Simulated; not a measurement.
**Question.** BeO (wurtzite, P6_3mc) is relaxed with DFT-HSE06 with PAW potentials. What lattice parameters of the conventional cell result?

**Answer.** a = 2.686 Å, c = 4.360 Å.

**Question.** Give the free coordinates with the occupied sites.

**Answer.** In one choice of origin and axes:

| atom | site | symmetry | x | y | z |
|---|---|---|---|---|---|
| Be | 2b | 3m. | 0.6667 | 0.3333 | 0.4998 |
| O | 2b | 3m. | 0.3333 | 0.6667 | 0.3777 |

**Question.** Is it a metal or does it have a gap at this level?

**Answer.** A gap of 9.64 eV, direct.

From measurement, with the zero-point shift from lattice vibrations taken out (the measured gap itself is smaller): gap (eV) 11.29 [Γ/Γ; static lattice; as given in Anna Miglio, Véronique Brousseau-Couture, Emile Godbout et al., npj Computational Materials (2020), arXiv:2011.12765] against 9.64. The calculation is for a static lattice.

The HSE06 relaxation kept the symmetry of its start. The hybrid was solved on a 9×9×5 mesh and along the path; its band edges are the extreme levels among these.

Potentials: the later of the program's two PAW sets.
